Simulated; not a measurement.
With HSE06 (plane waves, PAW), BaTiO3 in the tetragonal phase (P4mm; Ti on 1b, Ba on 1a, O on 1b, O on 2c) relaxes to a = 3.950 Å, c = 4.136 Å.

It is gapped at this level: 3.37 eV (indirect). The valence maximum lies at A and the conduction minimum at Γ. Gap from HSE06 with spin–orbit coupling: 3.37 eV (at the special points and the edges found without it).

The bulk modulus is roughly 93.5 GPa, with shape and atoms relaxed at each volume. It depends on the range of volumes fitted, since the cell changes character with volume: it is nearly cubic at 0.91 times the relaxed volume (a = 3.886 Å, c = 3.889 Å) and strongly elongated at 1.09 times (a = 3.916 Å, c = 4.587 Å). Bader charges are Ti +2.37, Ba +1.59, O -1.34 to -1.29 e.

Measured, for comparison: gap (eV) 3.26 [optical gap; temperature not stated; as given in Jiangang He, Cesare Franchini, Journal of Physics Condensed Matter (2017), arXiv:1706.08159] against 3.37 (3.37 with spin–orbit coupling). The calculation is for a static lattice.

Symmetry was held in the HSE06 relaxation. The run is not spin-polarised. The hybrid was solved on a coarse mesh, the path and, where they were found, the r²SCAN edge points; its band edges are the extreme levels among these. Scalar-relativistic: spin–orbit coupling is off unless named, which matters more the heavier the elements.

Potentials: the later of the program's two PAW sets.
